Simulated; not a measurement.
# CH (doublet): from Hartree-Fock to the top rungs at distance C1–H2 = 2.074 Å, cc-pVTZ, part 2 of 2

Gaussian basis; cc-pVTZ, core rule «outside noble gas», up to 1 orbitals frozen. The steps go on from the part before.

## 11. CASSCF and MRCISD+Q, 5 electrons in 5 orbitals

File in.yaml:

```yaml
crystal:
  periodic: [false, false, false]
  atoms:
    - {symbol: C, position_ang: [0.000000, 0.000000, 0.000000]}
    - {symbol: H, position_ang: [0.000000, 0.000000, 2.074000]}
basis:
  gaussian: {orbitals: cc-pVTZ}
magnetization: {spin_polarized: false, initial_magnetization: 1}
correlation: {method: fic_mrcisd_q, electrons: outside_noble_gas, active_space: {window: {electrons: 5, orbitals: 5}, shells: [{species: C, l: s, shell: 2}, {species: C, l: p, shell: 2}, {species: H, l: s, shell: 1}]}}
```

On the command line:

```bash
$ dft run in.yaml --threads 1 --pin off --events-out ev --progress --plain --max-ram 2393MiB
```

Output, cut to the lines that bear on the results:

```text
Functional definition: HF
  name "HF"
  cite "Fock, Z. Phys. 61, 126 (1930) doi:10.1007/BF01340294"
  parent pbe
[...]
474 factors; integrals over basis functions are off by at most 1.9e-7 eV
[...]
mean field -1037.82039112 eV, -38.1391959139 hartree, gradient 2.2e-6 eV, S^2 0.750000; 5 other end points of the search recorded, 0 dependent functions left out
reference -1037.82039112 eV, -38.1391959139 hartree; 4, 3 occupied and 40, 41 virtual orbitals, 474 factors
state -1040.29668686 eV, -38.2301981035 hartree
contracted CI cycle   1: correlation 0.00000000 eV, 0.0000000000 hartree, residual 1.29e1 eV
contracted CI cycle   2: correlation -2.05069286 eV, -0.0753615726 hartree, residual 2.33e0 eV
contracted CI cycle   3: correlation -2.11762319 eV, -0.0778212170 hartree, residual 4.99e-1 eV
contracted CI cycle   4: correlation -2.12084656 eV, -0.0779396736 hartree, residual 1.16e-1 eV
contracted CI cycle   5: correlation -2.12102147 eV, -0.0779461012 hartree, residual 2.91e-2 eV
contracted CI cycle   6: correlation -2.12103248 eV, -0.0779465059 hartree, residual 6.89e-3 eV
contracted CI cycle   7: correlation -2.12103307 eV, -0.0779465276 hartree, residual 1.74e-3 eV
contracted CI cycle   8: correlation -2.12103311 eV, -0.0779465290 hartree, residual 4.12e-4 eV
state -1040.29668686 eV, -38.2301981035 hartree; corrected -1042.49851166 eV, -38.3111136726 hartree
Total energy: -1042.49851166 eV, -38.3111136726 hartree
Checks for a lower state left out: starts, orbital_swaps
```

Wall time 0.69 s (1 thread of Arm Neoverse V1, shared host).

From the report: 24 determinants; active occupations 1.95, 1.69, 1.00, 0.31, 0.05.

## 12. CASSCF and MRCISD+Q(relaxed), 5 electrons in 5 orbitals

File in.yaml:

```yaml
crystal:
  periodic: [false, false, false]
  atoms:
    - {symbol: C, position_ang: [0.000000, 0.000000, 0.000000]}
    - {symbol: H, position_ang: [0.000000, 0.000000, 2.074000]}
basis:
  gaussian: {orbitals: cc-pVTZ}
magnetization: {spin_polarized: false, initial_magnetization: 1}
correlation: {method: fic_mrcisd_q_relaxed, electrons: outside_noble_gas, active_space: {window: {electrons: 5, orbitals: 5}, shells: [{species: C, l: s, shell: 2}, {species: C, l: p, shell: 2}, {species: H, l: s, shell: 1}]}}
```

The command is unchanged.

Output, cut to the lines that bear on the results:

```text
Functional definition: HF
  name "HF"
  cite "Fock, Z. Phys. 61, 126 (1930) doi:10.1007/BF01340294"
  parent pbe
[...]
474 factors; integrals over basis functions are off by at most 1.9e-7 eV
[...]
mean field -1037.82039112 eV, -38.1391959139 hartree, gradient 2.2e-6 eV, S^2 0.750000; 5 other end points of the search recorded, 0 dependent functions left out
reference -1037.82039112 eV, -38.1391959139 hartree; 4, 3 occupied and 40, 41 virtual orbitals, 474 factors
state -1040.29668686 eV, -38.2301981035 hartree
contracted CI cycle   1: correlation -0.00000000 eV, -0.0000000000 hartree, residual 1.29e1 eV
contracted CI cycle   2: correlation -2.05069286 eV, -0.0753615726 hartree, residual 2.41e0 eV
contracted CI cycle   3: correlation -2.12431442 eV, -0.0780671150 hartree, residual 1.04e0 eV
contracted CI cycle   4: correlation -2.14033659 eV, -0.0786559188 hartree, residual 3.82e-1 eV
contracted CI cycle   5: correlation -2.14286909 eV, -0.0787489867 hartree, residual 1.66e-1 eV
contracted CI cycle   6: correlation -2.14339485 eV, -0.0787683078 hartree, residual 9.11e-2 eV
contracted CI cycle   7: correlation -2.14354894 eV, -0.0787739707 hartree, residual 4.27e-2 eV
contracted CI cycle   8: correlation -2.14357795 eV, -0.0787750368 hartree, residual 1.77e-2 eV
contracted CI cycle   9: correlation -2.14358345 eV, -0.0787752390 hartree, residual 7.46e-3 eV
contracted CI cycle  10: correlation -2.14358454 eV, -0.0787752787 hartree, residual 3.33e-3 eV
contracted CI cycle  11: correlation -2.14358473 eV, -0.0787752857 hartree, residual 1.40e-3 eV
contracted CI cycle  12: correlation -2.14358476 eV, -0.0787752871 hartree, residual 7.00e-4 eV
state -1040.29668686 eV, -38.2301981035 hartree; corrected -1042.52378846 eV, -38.3120425780 hartree
Total energy: -1042.52378846 eV, -38.3120425780 hartree
Checks for a lower state left out: starts, orbital_swaps
```

Wall time 0.78 s (1 thread of Arm Neoverse V1, shared host).

From the report: 24 determinants; active occupations 1.95, 1.69, 1.00, 0.31, 0.05.

## 13. CASSCF and NEVPT2, 5 electrons in 5 orbitals

File in.yaml:

```yaml
crystal:
  periodic: [false, false, false]
  atoms:
    - {symbol: C, position_ang: [0.000000, 0.000000, 0.000000]}
    - {symbol: H, position_ang: [0.000000, 0.000000, 2.074000]}
basis:
  gaussian: {orbitals: cc-pVTZ}
magnetization: {spin_polarized: false, initial_magnetization: 1}
correlation: {method: sc_nevpt2, electrons: outside_noble_gas, active_space: {window: {electrons: 5, orbitals: 5}, shells: [{species: C, l: s, shell: 2}, {species: C, l: p, shell: 2}, {species: H, l: s, shell: 1}]}}
```

Same command.

Output:

```text
Functional definition: HF
  name "HF"
  cite "Fock, Z. Phys. 61, 126 (1930) doi:10.1007/BF01340294"
  parent pbe
  exchange = exact_x
  correlation = 0
474 factors; integrals over basis functions are off by at most 1.9e-7 eV
mean field evaluation 1: about -1036.6231 eV, gradient 1.2e1 eV
mean field evaluation 2: about -1036.6238 eV, gradient 1.2e1 eV
mean field evaluation 4: about -1037.8035 eV, gradient 1.7e0 eV
mean field evaluation 8: about -1037.8204 eV, gradient 2.6e-4 eV
mean field evaluation 16: about -1036.7629 eV, gradient 5.8e-2 eV
mean field evaluation 32: about -1036.7620 eV, gradient 1.0e-1 eV
mean field -1037.82039112 eV, -38.1391959139 hartree, gradient 2.2e-6 eV, S^2 0.750000; 5 other end points of the search recorded, 0 dependent functions left out
reference -1037.82039112 eV, -38.1391959139 hartree; 4, 3 occupied and 40, 41 virtual orbitals, 474 factors
state -1040.29668686 eV, -38.2301981035 hartree
state -1040.29668686 eV, -38.2301981035 hartree; corrected -1042.01805527 eV, -38.2934572259 hartree
Total energy: -1042.01805527 eV, -38.2934572259 hartree
Checks for a lower state left out: starts, orbital_swaps
```

Wall time 0.33 s (1 thread of Arm Neoverse V1, shared host).

From the report: 24 determinants; active occupations 1.95, 1.69, 1.00, 0.31, 0.05.

## 14. Full CI

File in.yaml:

```yaml
crystal:
  periodic: [false, false, false]
  atoms:
    - {symbol: C, position_ang: [0.000000, 0.000000, 0.000000]}
    - {symbol: H, position_ang: [0.000000, 0.000000, 2.074000]}
basis:
  gaussian: {orbitals: cc-pVTZ}
magnetization: {spin_polarized: false, initial_magnetization: 1}
correlation: {method: fci, electrons: outside_noble_gas}
```

Same command.

Output, cut to the lines that bear on the results:

```text
Functional definition: HF
  name "HF"
  cite "Fock, Z. Phys. 61, 126 (1930) doi:10.1007/BF01340294"
  parent pbe
[...]
474 factors; integrals over basis functions are off by at most 1.9e-7 eV
[...]
mean field -1037.82039112 eV, -38.1391959139 hartree, gradient 2.2e-6 eV, S^2 0.750000; 5 other end points of the search recorded, 0 dependent functions left out
determinant -1037.82039112 eV, -38.1391959139 hartree, with singles and doubles -1042.33321145 eV, -38.3050390019 hartree
determinant -1036.76208105 eV, -38.1003037361 hartree, with singles and doubles -1040.10489192 eV, -38.2231497698 hartree
determinant -1037.82039112 eV, -38.1391959139 hartree, with singles and doubles -1042.24162341 eV, -38.3016732036 hartree
unrestricted determinant -1039.34499520 eV, -38.1952240803 hartree, S^2 1.5592
1 core orbitals not correlated: weight in the atoms' cores, before any rotation towards them, 1.000 or more for the frozen orbitals, at most 0.000 for the correlated occupied ones
reference -1037.82039112 eV, -38.1391959139 hartree; 3, 2 occupied and 40, 41 virtual orbitals, 474 factors
state -1042.50305303 eV, -38.3112805649 hartree
Total energy: -1042.50305303 eV, -38.3112805649 hartree
```

Wall time 53 s (1 thread of Arm Neoverse V1, shared host); peak memory 0.43 GiB.

From the report: 2,785,730 determinants, symmetry B1.

## 15. Natural occupations

Natural occupations of the FCI state about the gap (report; correlated orbitals 1 to 10): 1.922, 1.696, 0.988, 0.289, 0.049, 0.010, 0.008, 0.007, 0.006, 0.005. The count of effectively unpaired electrons, Σ n²(2 − n)², is 1.54; a single determinant of this spin has 1.

## 16. All levels against the top one

The yardstick is full CI for this spin, exact in this basis with these frozen cores. Rows without a time come out of other runs: HF, MP2 and CCSD of CCSD(T), CCSDT of CCSDT(Q), CASSCF and MRCISD of the multireference runs.

Differences are taken before rounding.

```tsv
method	energy from the lowest RHF (kcal/mol)	from FCI (kcal/mol)	time
RHF	0.00	+107.98	
UHF	-35.16	+72.83	
RMP2	-74.86	+33.12	
UMP2	-81.50	+26.48	
CISD	-96.76	+11.22	0.75 s
RCCSD	-101.93	+6.05	
UCCSD	-102.09	+5.90	
RCCSD(T)	-107.00	+0.98	1.8 s
UCCSD(T)	-105.63	+2.36	2.7 s
BCCD(T)	-106.55	+1.43	2.1 s
RCCSDT	-107.78	+0.20	
UCCSDT	-107.79	+0.19	
RCCSDT(Q)	-107.97	+0.01	14 s
UCCSDT(Q)	-108.02	-0.03	15 s
CASSCF pair	-43.68	+64.31	
NEVPT2 pair	-92.94	+15.04	0.45 s
CASSCF valence	-57.10	+50.88	
NEVPT2 valence	-96.80	+11.18	0.33 s
MRCISD valence	-106.02	+1.97	
MRCISD+Q valence	-107.88	+0.10	0.69 s
MRCISD+Q(relaxed) valence	-108.46	-0.48	0.78 s
FCI	-107.98	0	53 s
```

Among the levels timed on like hardware and quicker than the yardstick, those that no quicker one beats, quickest first: NEVPT2 valence (0.33 s, +11.18 kcal/mol); MRCISD+Q valence (0.69 s, +0.10 kcal/mol); RCCSDT(Q) (14 s, +0.01 kcal/mol).

Not comparable, so not listed: CASSCF and MRCISD+Q, 3 electrons in 3 orbitals (they don't share determinant, frozen orbitals or solution with the rows shown, or repeat one).

## 17. What came out

This closing draws on all 2 parts.

```
                         quantity                                                                                        value
         FCI below the RHF energy                                                                                   -4.6827 eV
                    RMP2 from FCI                                                                              +33.12 kcal/mol
                    UMP2 from FCI                                                                              +26.48 kcal/mol
                   RCCSD from FCI                                                                               +6.05 kcal/mol
                RCCSD(T) from FCI                                                                               +0.98 kcal/mol
                UCCSD(T) from FCI                                                                               +2.36 kcal/mol
               RCCSDT(Q) from FCI                                                                               +0.01 kcal/mol
               UCCSDT(Q) from FCI                                                                               -0.03 kcal/mol
             NEVPT2 pair from FCI                                                                              +15.04 kcal/mol
          NEVPT2 valence from FCI                                                                              +11.18 kcal/mol
        MRCISD+Q valence from FCI                                                                               +0.10 kcal/mol
levels within 1 kcal/mol (43 meV)  RCCSD(T), RCCSDT, UCCSDT, RCCSDT(Q), UCCSDT(Q), MRCISD+Q valence, MRCISD+Q(relaxed) valence
                    T1 diagnostic                                                                                        0.063
   effectively unpaired electrons                                                                                         1.54
```

**Reading.** RCCSD(T) lands +0.98 kcal/mol from the yardstick (0.9 % of the correlation energy). CCSD(T) misses by +0.98 kcal/mol on the restricted determinant and by +2.36 kcal/mol on the unrestricted one; the two need not hold the same state or core. MRCISD+Q(relaxed) valence falls below full CI: the +Q correction isn't variational, and the cores differ from full CI's. The occupations show some static correlation. Of the multireference levels listed MRCISD+Q valence comes nearest in total energy (+0.10 kcal/mol), which doesn't show that its space is the better one. These misses are within one basis, not against nature; the frozen cores of restricted and unrestricted runs differ, which can shift their rows.

For cost: RCCSDT(Q) gets within 0.01 kcal/mol in 14 s, where FCI took 53 s; the quickest level in the cost chart, NEVPT2 valence, takes 0.33 s and misses by 11.18 kcal/mol.
